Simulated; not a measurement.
# AlS (doublet): PBE0, B3LYP, BHLYP over a scan of the distance Al1–S2, 6-31G

Aim: run AlS (doublet) with these functionals over a scan of the distance Al1–S2, and hold them against the top wave-function level at the same points.

Method: 6-31G, all electrons in the functionals; program: unnamed code, Gaussian basis.

Plan: PBE0, B3LYP, BHLYP, at 1.601 Å; 1.832 Å; 2.032 Å; 2.262 Å; 2.471 Å; 2.839 Å; 3.234 Å; 3.740 Å; 4.447 Å; 5.351 Å; 6.736 Å.

28 further runs of the same task are left out: 2 for a known fault of the program, 25 that didn't finish, 1 set aside as unsound or not needed.

### Step 1. What is computed

The geometry derives from a PBE0/def2-TZVP stationary point (not a proven minimum). One bond is set to the value named and the two fragments are kept rigid.

2 atoms, charge 0, spin multiplicity 2.

Atoms are counted from 1 here; the program's logs count them from 0.

Bond lengths: Al1–S2 2.032 Å.

Coordinates:

| atom | x (Å) | y (Å) | z (Å) |
| --- | --- | --- | --- |
| Al1 | 0.0000 | 0.0000 | 0.0000 |
| S2 | 0.0000 | 0.0000 | 2.0316 |

No dispersion term is added. B3LYP takes the VWN-RPA correlation.

The geometry shown and the zero of energy belong to the point 2.032 Å. The yardstick, FCI, and other wave-function levels (R restricted, U unrestricted, valence and pair active spaces) come from earlier runs.

### Step 2. PBE0, 1.601 Å

in.yaml

```yaml
crystal:
  periodic: [false, false, false]
  atoms:
    - {symbol: Al, position_ang: [0.000000, 0.000000, 0.000000]}
    - {symbol: S, position_ang: [0.000000, 0.000000, 1.601000]}
basis:
  gaussian: {orbitals: 6-31G}
magnetization: {spin_polarized: true, initial_magnetization: 1}
hamiltonian: {xc: {name: PBE0}}
output: {orbitals: {seedname: orbitals}}
```

Run with:

```
$ dft run in.yaml --threads 1 --pin off --events-out ev --progress --plain --max-ram 2393MiB
```

The log of the run, cut to the lines that bear on the results:

```text
Functional definition: PBE0
  name "PBE0"
  cite "Adamo & Barone, J. Chem. Phys. 110, 6158 (1999) doi:10.1063/1.478522"
  cite "Perdew, Burke & Ernzerhof, Phys. Rev. Lett. 77, 3865 (1996) doi:10.1103/PhysRevLett.77.3865"
  parent pbe
[...]
283 factors; integrals over basis functions are off by at most 8.6e-5 eV
[...]
mean field -17418.31451892 eV, -640.1112520126 hartree, gradient 2.5e-6 eV, S^2 0.755017; 0 other end points of the search recorded, 0 dependent functions left out
reference -17418.31454098 eV, -640.1112528235 hartree; 15, 14 occupied and 11, 12 virtual orbitals, 283 factors
Total energy: -17418.31454098 eV, -640.1112528235 hartree
```

Wall time 0.48 s (1 thread of INTEL XEON PLATINUM 8581C at 2.10GHz, shared host).

From the report: ⟨S²⟩ of the determinant 0.755 (pure doublet: 0.75).

### Step 3. PBE0, 1.832 Å

in.yaml

```yaml
crystal:
  periodic: [false, false, false]
  atoms:
    - {symbol: Al, position_ang: [0.000000, 0.000000, 0.000000]}
    - {symbol: S, position_ang: [0.000000, 0.000000, 1.832000]}
basis:
  gaussian: {orbitals: 6-31G}
magnetization: {spin_polarized: true, initial_magnetization: 1}
hamiltonian: {xc: {name: PBE0}}
output: {forces: true, orbitals: {seedname: orbitals}}
```

Same command.

The log of the run, cut to the lines that bear on the results:

```text
Functional definition: PBE0
  name "PBE0"
  cite "Adamo & Barone, J. Chem. Phys. 110, 6158 (1999) doi:10.1063/1.478522"
  cite "Perdew, Burke & Ernzerhof, Phys. Rev. Lett. 77, 3865 (1996) doi:10.1103/PhysRevLett.77.3865"
  parent pbe
[...]
281 factors; integrals over basis functions are off by at most 1.0e-4 eV
[...]
mean field -17422.38372202 eV, -640.2607924682 hartree, gradient 8.7e-5 eV, S^2 0.756511; 0 other end points of the search recorded, 0 dependent functions left out
[...]
reference -17422.38374364 eV, -640.2607932630 hartree; 15, 14 occupied and 11, 12 virtual orbitals, 281 factors
Total energy: -17422.38374364 eV, -640.2607932630 hartree
Atom 0 at     0.000000     0.000000     0.000000 Å, force     0.000000     0.000000    -9.172044 eV/Å
Atom 1 at     0.000000     0.000000     1.832000 Å, force    -0.000000    -0.000000     9.172044 eV/Å
Dipole moment:     0.000000    -0.000000    -0.754927 e Å
```

Run time: 0.57 s. Hardware: 1 thread of INTEL XEON PLATINUM 8581C at 2.10GHz, shared host.

From the report: ⟨S²⟩ of the determinant 0.757 (pure doublet: 0.75).

### Step 4. PBE0, 2.032 Å

in.yaml

```yaml
crystal:
  periodic: [false, false, false]
  atoms:
    - {symbol: Al, position_ang: [0.000000, 0.000000, 0.000000]}
    - {symbol: S, position_ang: [0.000000, 0.000000, 2.031600]}
basis:
  gaussian: {orbitals: 6-31G}
magnetization: {spin_polarized: true, initial_magnetization: 1}
hamiltonian: {xc: {name: PBE0}}
output: {orbitals: {seedname: orbitals}}
```

Same command.

The log of the run, cut to the lines that bear on the results:

```text
Functional definition: PBE0
  name "PBE0"
  cite "Adamo & Barone, J. Chem. Phys. 110, 6158 (1999) doi:10.1063/1.478522"
  cite "Perdew, Burke & Ernzerhof, Phys. Rev. Lett. 77, 3865 (1996) doi:10.1103/PhysRevLett.77.3865"
  parent pbe
[...]
279 factors; integrals over basis functions are off by at most 1.1e-4 eV
[...]
mean field -17423.37040191 eV, -640.2970522854 hartree, gradient 1.4e-5 eV, S^2 0.757349; 1 other end points of the search recorded, 0 dependent functions left out
reference -17423.37042302 eV, -640.2970530612 hartree; 15, 14 occupied and 11, 12 virtual orbitals, 279 factors
Total energy: -17423.37042302 eV, -640.2970530612 hartree
```

Wall time 0.54 s (1 thread of INTEL XEON PLATINUM 8581C at 2.10GHz, shared host).

From the report: ⟨S²⟩ of the determinant 0.757 (pure doublet: 0.75).

The fields below are evaluated on a grid from the run's orbitals.

Frontier orbitals at PBE0/6-31G (alpha spin), with the share of their density that lies nearest to each atom:

| orbital | energy (eV) | lies on |
| --- | --- | --- |
| HOMO | -7.42 | S2 82 %; Al1 18 % |
| LUMO | -1.87 | Al1 80 %; S2 20 % |

ELF in a plane through or near 2 of the atoms.

Ten even steps from ' ' (0.00) to '@' (0.96):
```
                                                        
          ....::........      ....::::....              
        ::--========--::::..::::--======--::..          
    ..::++**####****++==------==++******++==::          
    ::==**##%%######**++======++**######**++--..        
  ..++**%%@@@@%%####******++++**##%%%%%%##**==::        
  --##%%@@@@@@##==--::--****####%%@@@@@@%%##++--..      
..++%%@@@@@@%%--        --####%%##**##%%@@%%**--..      
..**@@@@@@@@**..--**##--  **####..::::::##%%**--..      
::**@@@@@@@@++..##%%%%##  ++##==::%%++..++%%**==..      
::**@@@@@@@@++..########  ++##==::%%++::++%%**==..      
..**@@@@@@@@**..==**##==  **####..--::::##%%**--..      
..++%%@@@@@@%%==........--####%%##++**%%%%%%**--..      
  --##%%@@@@@@##==------****####%%@@@@@@%%##++--..      
  ..++**%%@@@@%%####******++++**##%%%%%%##**==::        
    ::==**##%%######**++======++**######**++--..        
    ..::++**####****++==------==++******++==::          
        ::--========--::::..::::--======--::..          
            ............      ....::::....              
                                                        
```
The map spans 7.2 Å across and 5.2 Å up, centred on the molecule. Atoms in the plane (x, y in Å): Al1 (-1.0, 0.0), S2 (1.0, 0.0).

log10 of the density (e/Å³) in the same plane.

Ten even steps from ' ' (-4.0) to '@' (1.8):
```
      ........::::::::::::::::::::::::::::....          
  ......::::::::::::::----------------::::::::..        
......::::::--------------------------------::::....    
....::::------============================----::::....  
..::::::----======================++========----::::..  
..::------======++++++++++++++++++++++++++====--::::..  
::::----====++++++++++++++++++**********++++==----::::..
::------====++++++******++****************++++==----::..
::----====++++**##%%%%##********##%%%%##****++==----::..
::----====++++**%%@@@@%%********%%@@@@##****++==----::..
::----====++++**%%@@@@%%********%%@@@@##****++==----::..
::----====++++**##%%%%##********##%%####****++==----::..
::------====++++********++****************++++==----::..
::::----====++++++++++++++++++**********++++==----::::..
..::------======++++++++++++++++++++++++++====--::::..  
..::::::----================================----::::..  
....::::------============================----::::....  
......::::::--------------------------------::::....    
  ......::::::::::::::::::------------::::::::..        
      ........::::::::::::::::::::::::::......          
```
The map spans 7.2 Å across and 5.2 Å up, centred on the molecule. Atoms in the plane (x, y in Å): Al1 (-1.0, 0.0), S2 (1.0, 0.0).

On the surface of density 0.002 e/bohr³ the electrostatic potential runs from -1.19 V near S2 to 1.82 V near Al1.

The spin density lies nearest to Al1 71 %; S2 29 %.

### Step 5. PBE0, 2.262 Å

in.yaml

```yaml
crystal:
  periodic: [false, false, false]
  atoms:
    - {symbol: Al, position_ang: [0.000000, 0.000000, 0.000000]}
    - {symbol: S, position_ang: [0.000000, 0.000000, 2.262000]}
basis:
  gaussian: {orbitals: 6-31G}
magnetization: {spin_polarized: true, initial_magnetization: 1}
hamiltonian: {xc: {name: PBE0}}
output: {forces: true, orbitals: {seedname: orbitals}}
```

Same command.

The log of the run, cut to the lines that bear on the results:

```text
Functional definition: PBE0
  name "PBE0"
  cite "Adamo & Barone, J. Chem. Phys. 110, 6158 (1999) doi:10.1063/1.478522"
  cite "Perdew, Burke & Ernzerhof, Phys. Rev. Lett. 77, 3865 (1996) doi:10.1103/PhysRevLett.77.3865"
  parent pbe
[...]
278 factors; integrals over basis functions are off by at most 1.1e-4 eV
[...]
mean field -17423.30051411 eV, -640.2944839561 hartree, gradient 3.3e-6 eV, S^2 0.759719; 1 other end points of the search recorded, 0 dependent functions left out
[...]
reference -17423.30053492 eV, -640.2944847210 hartree; 15, 14 occupied and 11, 12 virtual orbitals, 278 factors
Total energy: -17423.30053492 eV, -640.2944847210 hartree
Atom 0 at     0.000000     0.000000     0.000000 Å, force    -0.000000     0.000000     1.666689 eV/Å
Atom 1 at     0.000000     0.000000     2.262000 Å, force     0.000000    -0.000000    -1.666689 eV/Å
Dipole moment:     0.000000    -0.000000    -0.954937 e Å
```

It took 0.69 s on 1 thread of INTEL XEON PLATINUM 8581C at 2.10GHz, shared host.

From the report: ⟨S²⟩ of the determinant 0.760 (pure doublet: 0.75).

From 2.032 Å: +6.7 kJ/mol.

### Step 6. PBE0, 2.471 Å

in.yaml, as its differences from that of step 5:

```diff
@@ -4,3 +4,3 @@
     - {symbol: Al, position_ang: [0.000000, 0.000000, 0.000000]}
-    - {symbol: S, position_ang: [0.000000, 0.000000, 2.262000]}
+    - {symbol: S, position_ang: [0.000000, 0.000000, 2.471000]}
 basis:
```

Same command.

The log of the run, cut to the lines that bear on the results:

```text
Functional definition: PBE0
  name "PBE0"
  cite "Adamo & Barone, J. Chem. Phys. 110, 6158 (1999) doi:10.1063/1.478522"
  cite "Perdew, Burke & Ernzerhof, Phys. Rev. Lett. 77, 3865 (1996) doi:10.1103/PhysRevLett.77.3865"
  parent pbe
[...]
278 factors; integrals over basis functions are off by at most 1.1e-4 eV
[...]
mean field -17423.04143937 eV, -640.2849631352 hartree, gradient 4.0e-8 eV, S^2 0.753206; 6 other end points of the search recorded, 0 dependent functions left out
[...]
reference -17423.04146070 eV, -640.2849639189 hartree; 15, 14 occupied and 11, 12 virtual orbitals, 278 factors
Total energy: -17423.04146070 eV, -640.2849639189 hartree
Atom 0 at     0.000000     0.000000     0.000000 Å, force    -0.000000     0.000000     0.587532 eV/Å
Atom 1 at     0.000000     0.000000     2.471000 Å, force     0.000000    -0.000000    -0.587532 eV/Å
Dipole moment:    -0.000000     0.000000    -0.599807 e Å
```

It took 1.9 s on 1 thread of INTEL XEON PLATINUM 8581C at 2.10GHz, shared host.

From the report: ⟨S²⟩ of the determinant 0.753 (pure doublet: 0.75).

From 2.032 Å: +31.7 kJ/mol.

Orbitals, density, ELF and potential are computed afterwards from the orbital file.

Frontier orbitals at PBE0/6-31G (alpha spin), with the share of their density that lies nearest to each atom:

```
orbital  energy (eV)            lies on
 HOMO-1        -7.33   S2 93 %; Al1 7 %
   HOMO        -6.78  Al1 57 %; S2 43 %
   LUMO        -2.18   Al1 92 %; S2 8 %
```

ELF in a plane through or near 2 of the atoms.

Ten even steps from '0' (0.00) to '9' (1.00):
```
0000001111000000000000000000
0000234443100000122211000000
0013678876310012345443210000
0037899988631124567665421000
0158999998642124677766531000
0489999998754346788887642100
1699999963344467889988764100
3899998510013578877898864200
4899994237622578512388875310
5999992167841588368278875310
5999992175751588368278875310
4899994247622578522288875310
3899998511113578865898864200
1699999864344467889988763100
0489999998754346788887642100
0158999998642125677776531000
0037899988631124567665421000
0013578876310012345443210000
0000134443100000122211000000
0000000110000000000000000000
```
The map spans 7.7 Å across and 5.2 Å up, centred on the molecule. Atoms in the plane (x, y in Å): Al1 (-1.2, 0.0), S2 (1.2, 0.0).

On the surface of density 0.002 e/bohr³ the electrostatic potential runs from -1.35 V near S2 to 2.26 V near Al1.

The spin density lies nearest to S2 94 %.

### Step 7. PBE0, 2.839 Å

in.yaml, as its differences from that of step 6:

```diff
@@ -4,3 +4,3 @@
     - {symbol: Al, position_ang: [0.000000, 0.000000, 0.000000]}
-    - {symbol: S, position_ang: [0.000000, 0.000000, 2.471000]}
+    - {symbol: S, position_ang: [0.000000, 0.000000, 2.839000]}
 basis:
```

Same command.

The log of the run, cut to the lines that bear on the results:

```text
Functional definition: PBE0
  name "PBE0"
  cite "Adamo & Barone, J. Chem. Phys. 110, 6158 (1999) doi:10.1063/1.478522"
  cite "Perdew, Burke & Ernzerhof, Phys. Rev. Lett. 77, 3865 (1996) doi:10.1103/PhysRevLett.77.3865"
  parent pbe
[...]
278 factors; integrals over basis functions are off by at most 1.2e-4 eV
[...]
mean field -17422.57021011 eV, -640.2676457793 hartree, gradient 1.5e-5 eV, S^2 0.757633; 5 other end points of the search recorded, 0 dependent functions left out
[...]
reference -17422.57023222 eV, -640.2676465918 hartree; 15, 14 occupied and 11, 12 virtual orbitals, 278 factors
Total energy: -17422.57023222 eV, -640.2676465918 hartree
Atom 0 at     0.000000     0.000000     0.000000 Å, force     0.000000     0.000000     1.685920 eV/Å
Atom 1 at     0.000000     0.000000     2.839000 Å, force    -0.000000    -0.000000    -1.685920 eV/Å
Dipole moment:     0.000000     0.000000    -0.979357 e Å
```

It took 1.6 s on 1 thread of INTEL XEON PLATINUM 8581C at 2.10GHz, shared host.

From the report: ⟨S²⟩ of the determinant 0.758 (pure doublet: 0.75).

From 2.032 Å: +77.2 kJ/mol.

The fields below are evaluated on a grid from the run's orbitals.

Frontier orbitals at PBE0/6-31G (alpha spin), with the share of their density that lies nearest to each atom:

```
orbital  energy (eV)            lies on
 HOMO-1        -6.73  S2 64 %; Al1 36 %
   HOMO        -6.57            S2 95 %
   LUMO        -2.51           Al1 95 %
```

ELF in a plane through or near 2 of the atoms.

Ten even steps from ' ' (0.00) to '@' (1.00):
```
                                                        
        ..::::--::....            ......                
      ::==++******==::..      ..::::::::::....          
    ::++##%%@@%%%%##++--..  ..::==========--::..        
  ..==##%%@@@@@@%%%%**==::..::--==++++++++==--::..      
  --##@@@@@@@@@@%%%%##**==::--++**########**++--::      
..++%%@@@@@@@@%%==----++++--++####%%%%%%%%##**++--..    
::##@@@@@@@@%%::      ..++++**%%%%##++##%%%%##**==::    
==%%@@@@@@@@++..++##==..--++##%%**::::..**%%%%##++--..  
==%%@@@@@@@@::::######..::**##%%++==%%==--%%%%##++--..  
==%%@@@@@@@@::::##**##..::**##%%++==%%++--%%%%##++--..  
==%%@@@@@@@@==..++##==..--++##%%**::--..**%%%%##++--..  
::##@@@@@@@@%%--......::++++**%%%%**++**%%%%##**==::    
..++%%@@@@@@@@##++--==++++--++**##%%%%%%%%##**++--..    
  --##@@@@@@@@@@%%%%##**==::--++**########**++--::      
  ..==##%%@@@@@@%%%%**==::..::--==++++++++==--::..      
    ::++##%%@@%%%%##++--..  ..::==========--::..        
      ::==++******==::..      ..::::::::::....          
        ....::--::....            ......                
                                                        
```
The map spans 8.0 Å across and 5.2 Å up, centred on the molecule. Atoms in the plane (x, y in Å): Al1 (-1.4, 0.0), S2 (1.4, 0.0).

On the surface of density 0.002 e/bohr³ the electrostatic potential runs from -1.68 V near S2 to 2.43 V near Al1.

The spin density lies nearest to S2 94 %; Al1 6 % (beta excess).

### Step 8. PBE0, 3.234 Å

in.yaml, as its differences from that of step 7:

```diff
@@ -4,3 +4,3 @@
     - {symbol: Al, position_ang: [0.000000, 0.000000, 0.000000]}
-    - {symbol: S, position_ang: [0.000000, 0.000000, 2.839000]}
+    - {symbol: S, position_ang: [0.000000, 0.000000, 3.234000]}
 basis:
```

The command is unchanged.

The log of the run, cut to the lines that bear on the results:

```text
Functional definition: PBE0
  name "PBE0"
  cite "Adamo & Barone, J. Chem. Phys. 110, 6158 (1999) doi:10.1063/1.478522"
  cite "Perdew, Burke & Ernzerhof, Phys. Rev. Lett. 77, 3865 (1996) doi:10.1103/PhysRevLett.77.3865"
  parent pbe
[...]
278 factors; integrals over basis functions are off by at most 1.3e-4 eV
[...]
mean field -17421.87654282 eV, -640.2421539767 hartree, gradient 1.0e-5 eV, S^2 0.775893; 8 other end points of the search recorded, 0 dependent functions left out
[...]
reference -17421.87656540 eV, -640.2421548062 hartree; 15, 14 occupied and 11, 12 virtual orbitals, 278 factors
Total energy: -17421.87656540 eV, -640.2421548062 hartree
Atom 0 at     0.000000     0.000000     0.000000 Å, force     0.000000     0.000000     1.725582 eV/Å
Atom 1 at     0.000000     0.000000     3.234000 Å, force    -0.000000    -0.000000    -1.725582 eV/Å
Dipole moment:     0.000000     0.000000    -1.321440 e Å
```

It took 1.5 s on 1 thread of INTEL XEON PLATINUM 8581C at 2.10GHz, shared host.

From the report: ⟨S²⟩ of the determinant 0.776 (pure doublet: 0.75).

From 2.032 Å: +144.1 kJ/mol.

Orbitals, density, ELF and potential are computed afterwards from the orbital file.

Frontier orbitals at PBE0/6-31G (alpha spin), with the share of their density that lies nearest to each atom:

```csv
orbital,energy (eV),lies on
HOMO,-6.03,S2 97 %
LUMO,-2.80,Al1 96 %
```

ELF in a plane through or near 2 of the atoms.

Values, 10 rows by 14 columns:
```
0.00 0.00 0.01 0.04 0.04 0.02 0.01 0.01 0.02 0.04 0.03 0.01 0.00 0.00
0.00 0.05 0.40 0.57 0.52 0.28 0.06 0.09 0.25 0.38 0.36 0.21 0.02 0.00
0.02 0.34 0.86 0.92 0.87 0.68 0.19 0.22 0.51 0.69 0.67 0.50 0.14 0.01
0.14 0.84 0.99 0.91 0.39 0.51 0.53 0.42 0.77 0.88 0.88 0.77 0.38 0.06
0.37 0.96 0.99 0.26 0.71 0.26 0.70 0.58 0.85 0.19 0.29 0.87 0.52 0.12
0.42 0.97 0.98 0.18 0.63 0.63 0.69 0.62 0.84 0.66 0.10 0.87 0.54 0.14
0.26 0.92 0.99 0.57 0.15 0.14 0.66 0.51 0.83 0.59 0.82 0.84 0.46 0.09
0.05 0.64 0.96 0.97 0.86 0.79 0.35 0.31 0.66 0.82 0.81 0.66 0.26 0.03
0.01 0.21 0.75 0.85 0.80 0.55 0.13 0.17 0.43 0.60 0.58 0.40 0.09 0.00
0.00 0.01 0.10 0.20 0.18 0.08 0.02 0.03 0.10 0.17 0.15 0.06 0.00 0.00
```
The map spans 8.4 Å across and 5.2 Å up, centred on the molecule. Atoms in the plane (x, y in Å): Al1 (-1.6, 0.0), S2 (1.6, 0.0).

On the surface of density 0.002 e/bohr³ the electrostatic potential runs from -1.91 V near S2 to 2.71 V near Al1.

The spin density lies nearest to S2 91 %; Al1 9 % (beta excess).

### Step 9. PBE0, 3.740 Å

in.yaml, as its differences from that of step 8:

```diff
@@ -4,3 +4,3 @@
     - {symbol: Al, position_ang: [0.000000, 0.000000, 0.000000]}
-    - {symbol: S, position_ang: [0.000000, 0.000000, 3.234000]}
+    - {symbol: S, position_ang: [0.000000, 0.000000, 3.740000]}
 basis:
```

Launched as before.

The log of the run, cut to the lines that bear on the results:

```text
Functional definition: PBE0
  name "PBE0"
  cite "Adamo & Barone, J. Chem. Phys. 110, 6158 (1999) doi:10.1063/1.478522"
  cite "Perdew, Burke & Ernzerhof, Phys. Rev. Lett. 77, 3865 (1996) doi:10.1103/PhysRevLett.77.3865"
  parent pbe
[...]
278 factors; integrals over basis functions are off by at most 1.4e-4 eV
[...]
mean field -17421.11309028 eV, -640.2140976133 hartree, gradient 1.7e-5 eV, S^2 0.946756; 14 other end points of the search recorded, 0 dependent functions left out
[...]
reference -17421.11311382 eV, -640.2140984784 hartree; 15, 14 occupied and 11, 12 virtual orbitals, 278 factors
Total energy: -17421.11311382 eV, -640.2140984784 hartree
Atom 0 at     0.000000     0.000000     0.000000 Å, force     0.000000     0.000000     1.217434 eV/Å
Atom 1 at     0.000000     0.000000     3.740000 Å, force    -0.000000     0.000000    -1.217434 eV/Å
Dipole moment:     0.000000     0.000000    -1.548893 e Å
```

It took 3.7 s on 1 thread of INTEL XEON PLATINUM 8581C at 2.10GHz, shared host.

From the report: ⟨S²⟩ of the determinant 0.947 (pure doublet: 0.75).

From 2.032 Å: +217.8 kJ/mol.

### Step 10. PBE0, 4.447 Å

in.yaml

```yaml
crystal:
  periodic: [false, false, false]
  atoms:
    - {symbol: Al, position_ang: [0.000000, 0.000000, 0.000000]}
    - {symbol: S, position_ang: [0.000000, 0.000000, 4.447000]}
basis:
  gaussian: {orbitals: 6-31G}
magnetization: {spin_polarized: true, initial_magnetization: 1}
hamiltonian: {xc: {name: PBE0}}
output: {orbitals: {seedname: orbitals}}
```

Same command.

The log of the run, cut to the lines that bear on the results:

```text
Functional definition: PBE0
  name "PBE0"
  cite "Adamo & Barone, J. Chem. Phys. 110, 6158 (1999) doi:10.1063/1.478522"
  cite "Perdew, Burke & Ernzerhof, Phys. Rev. Lett. 77, 3865 (1996) doi:10.1103/PhysRevLett.77.3865"
  parent pbe
[...]
278 factors; integrals over basis functions are off by at most 2.3e-4 eV
[...]
mean field -17420.53275793 eV, -640.1927707927 hartree, gradient 8.9e-7 eV, S^2 1.306464; 17 other end points of the search recorded, 0 dependent functions left out
reference -17420.53278393 eV, -640.1927717480 hartree; 15, 14 occupied and 11, 12 virtual orbitals, 278 factors
Total energy: -17420.53278393 eV, -640.1927717480 hartree
```

Run time: 4 s. Hardware: 1 thread of INTEL XEON PLATINUM 8581C at 2.10GHz, shared host.

From the report: ⟨S²⟩ of the determinant 1.306 (pure doublet: 0.75). The determinant is far from a pure spin state, so its energy mixes those of several spin states (harmless only where they are near-degenerate, as at dissociation).

From 2.032 Å: +273.8 kJ/mol.

[end of part 1 of 3]

Hardware for the timed runs behind this: one thread of Intel Xeon Platinum 8581C. The machines were shared with other jobs. The program was a development build.
